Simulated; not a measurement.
According to the unnamed program at the PBE level (PAW), InSe in the hexagonal phase (P6_3/mmc; In on 4f, Se on 4f) relaxes to a = 4.088 Å, c = 18.598 Å. In has 3 nearest neighbours from 2.68 Å (trigonal pyramidal); Se has 3 nearest neighbours from 2.68 Å (trigonal pyramidal). Its formation energy from the elements is -0.52 eV/atom, with no fitted shifts.

It is gapped at this level: 0.76 eV (direct). The valence maximum lies at Γ and the conduction minimum at Γ.

Measured, for comparison: gap (eV) 1.17 [temperature not stated; as given in Sangtae Kim, Miso Lee, Changho Hong et al., Scientific Data (2020), doi:10.1038/s41597-020-00723-8] against 0.76 (no spin–orbit coupling). The calculation is for a static lattice.

The PBE relaxation kept the symmetry of its start. A crystal of weakly bound layers computed without a dispersion correction: the cell and the soft elastic constants depend strongly on that. The references are the lowest solids computed at this level, not always the standard phases. Spin–orbit coupling is left out wherever it is not named.

Potentials: the earlier of the program's two PAW sets.
